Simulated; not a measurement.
According to PBEsol in a plane-wave PAW code, Ta in the bcc (W type) structure (Im-3m) relaxes to a = 3.281 Å.

Electronic character: metallic (no gap).

The bulk modulus is 210 GPa. The relaxed-ion elastic constants in GPa are C11 = 286, C12 = 168, C44 = 74.8. The elastic constants imply a Debye temperature near 257 K.

Measured, for comparison: a (Å) 3.299 [static lattice; 0 K; as given in Daniel Mejia-Rodriguez, S. B. Trickey, Physical review. B. (2018), arXiv:1807.09216] against 3.281; B₀ (GPa) 198 [static lattice; 0 K; as given in H. Levämäki, M. P. J. Punkkinen, K. Kokko et al., Physical Review B (2014), arXiv:1402.3671] against 210; C11 (GPa) 266 [0 K or low temperature; 0 K; as given in Rui Wang, Xiaoxiao Ma, Linfeng Zhang et al., Physical Review Materials (2022), arXiv:2209.12322] against 286. The calculation is for a static lattice.

The PBEsol relaxation kept the symmetry of its start. No spin polarisation was allowed. As this level gives no gap, shear constants depend on the k-mesh and smearing (Fermi–Dirac, 0.1 eV here). Spin–orbit coupling is left out wherever it is not named.

Potentials: the later of the program's two PAW sets.
